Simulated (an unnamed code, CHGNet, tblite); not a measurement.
## Chalcopyrite ZnSiP2, lattice parameter a

Reference value: 5.399 Å (measured, 293 K, no zero-point or thermal correction; as tabulated in Martinez et al. (2015), arXiv:1506.05371).

| level (code) | value (Å) |
|---|---|
| IPEA1-xTB (tblite) | 5.429 |
| CHGNet 0.3.0 (CHGNet) | 5.426 |
| LDA (unnamed code) | (withheld) |
| PBE (unnamed code) | (withheld) |
| PBE-D3(BJ) (unnamed code) | 5.353 |
| PBE-D4 (unnamed code) | 5.355 |
| rVV10 (unnamed code) | (withheld) |
| r²SCAN+rVV10 (unnamed code) | 5.363 |
| HSE06 (unnamed code) | 5.402 |

Q: Complete the blanks.

A: 
- LDA (unnamed code), value (Å): 5.306
- PBE (unnamed code), value (Å): 5.418
- rVV10 (unnamed code), value (Å): 5.435

Differences against the reference: IPEA1-xTB +0.56 %, CHGNet 0.3.0 +0.50 %, LDA -1.72 %, PBE +0.35 %, PBE-D3(BJ) -0.85 %, PBE-D4 -0.81 %, rVV10 +0.67 %, r²SCAN+rVV10 -0.67 %, HSE06 +0.06 %.

Leaving aside IPEA1-xTB, which was not made for structures: The reference is not for a static lattice or low temperature, so close values are not ranked against it. Off by more than 1.25 % (a bound picked here): LDA (-1.72 %).

The measured value isn't corrected to a static lattice, so vibrations enter the comparison. A static lattice is as a rule a little smaller than the measured one.  IPEA1-xTB: this parameter set was refitted to ionisation energies, not structures. IPEA1-xTB: the run uses a supercell at the zone centre in place of a k mesh. Cutoffs and k meshes differ between the levels. The unnamed code's density-functional and Hartree–Fock values are scalar-relativistic unless marked +SOC, with PAW data made under PBE.

Machine-learned potentials (CHGNet 0.3.0) are trained on DFT data, which may include these solids.

Differences are worked out from the printed values.
